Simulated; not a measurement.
Chalcopyrite CuGaS2, treated with r²SCAN-D4 (plane waves, PAW).

Settings: plane-wave cutoff 560 eV, 10×10×10 k mesh, Fermi–Dirac smearing 0.01 eV, no spin polarisation, scalar-relativistic PAW data made under PBE.

The cell is scaled about its equilibrium volume (c/a stays at 1.979):

Shape and atoms are relaxed at each volume.

```json
[
 {"V (Å³/atom)": "17.617", "P (GPa)": "4.00", "direct gap at Γ (eV)": "1.553"},
 {"V (Å³/atom)": "17.984", "P (GPa)": "1.89", "direct gap at Γ (eV)": "1.435"},
 {"V (Å³/atom)": "18.351", "P (GPa)": "0.00", "direct gap at Γ (eV)": "1.322"},
 {"V (Å³/atom)": "18.718", "P (GPa)": "-1.68", "direct gap at Γ (eV)": "1.214"},
 {"V (Å³/atom)": "19.086", "P (GPa)": "-3.18", "direct gap at Γ (eV)": "1.111"}
]
```

A straight line through the gaps at Γ against ln V gives a volume deformation potential dE_g(Γ)/d ln V of -5.5 eV: the gap at Γ widens under compression.

Measured, for comparison: band gap 2.5 eV (temperature not stated, not corrected to a static lattice, direct or pseudo-direct at Γ; as tabulated in Ghosh et al. (2024), arXiv:2401.16805).

Note: the bulk modulus comes from volumes at which shape and atoms were relaxed.

Spin–orbit coupling is not included.
